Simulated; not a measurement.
According to the unnamed program at the PBE level (PAW), MgSe in the rock salt structure (Fm-3m) relaxes to a = 5.508 Å. Se has 6 nearest neighbours from 2.75 Å (octahedral); Mg has 6 nearest neighbours from 2.75 Å (octahedral). Its formation energy from the elements is -120 kJ/mol of atoms, with no fitted shifts.

The Kohn–Sham gap is 1.77 eV (indirect). The valence maximum lies at Γ and the conduction minimum at X (3 equivalent valleys). The electron mass is 0.24, 0.24, 0.48 mₑ (principal values).

An equation-of-state fit gives a bulk modulus of 60.6 GPa.

Measured, for comparison: a (Å) 5.460 [room temperature; as given in M J Lucero, T M Henderson, G E Scuseria, Journal of Physics Condensed Matter (2012), arXiv:1111.4515] against 5.508; ΔH_f (eV/atom) -1.52 [room temperature; 298 K; as given in Yubo Zhang, Daniil A. Kitchaev, Julia Yang et al., npj Computational Materials (2018), doi:10.1038/s41524-018-0065-z] against -1.24. The calculation is for a static lattice.

The cell was relaxed with PBE under the symmetry of its start. The references are the lowest solids computed at this level, not always the standard phases. Spin–orbit coupling is left out wherever it is not named.

Potentials: the later of the program's two PAW sets.
